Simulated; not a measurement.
In DFT-LDA with PAW potentials, KCl in the rock salt structure (Fm-3m) relaxes to a = 6.076 Å. K has 6 nearest neighbours from 3.04 Å (octahedral); Cl has 6 nearest neighbours from 3.04 Å (octahedral). Against the elements it lies at -1.99 eV/atom, with no fitted shifts.

It is gapped at this level: 5.11 eV (direct). The valence maximum lies at Γ and the conduction minimum at Γ. The electron mass is 0.41 mₑ (isotropic).

The bulk modulus is 24.2 GPa. The relaxed-ion elastic constants in GPa are C11 = 59.3, C12 = 6.8, C44 = 6.4. The elastic constants imply a Debye temperature near 253 K. Perturbation theory gives ε∞ = 2.51. Letting the ions move raises it to ε0 = 4.74. Born charges are K +1.11, Cl -1.11 e. The phonon dispersion is stable (no imaginary branch). Without the LO–TO term the highest mode at Γ lies at 161 cm^-1.

Measured, for comparison: gap (eV) 8.50 [temperature not stated; as given in David Koller, Peter Blaha, Fabien Tran, Journal of Physics Condensed Matter (2013), arXiv:1304.4470] against 5.11; a (Å) 6.248 [0 K or low temperature; as given in Klaus Doll, Hermann Stoll, Physical review. B, Condensed matter (1997), arXiv:cond-mat/9707218] against 6.076; B₀ (GPa) 19.7 [0 K or low temperature; 4 K; as given in Klaus Doll, Hermann Stoll, Physical review. B, Condensed matter (1997), arXiv:cond-mat/9707218] against 24.2. The calculation is for a static lattice.

The cell was relaxed with LDA under the symmetry of its start. The references are the lowest solids computed at this level, not always the standard phases (solids in place of the gases).

Potentials: the later of the program's two PAW sets.
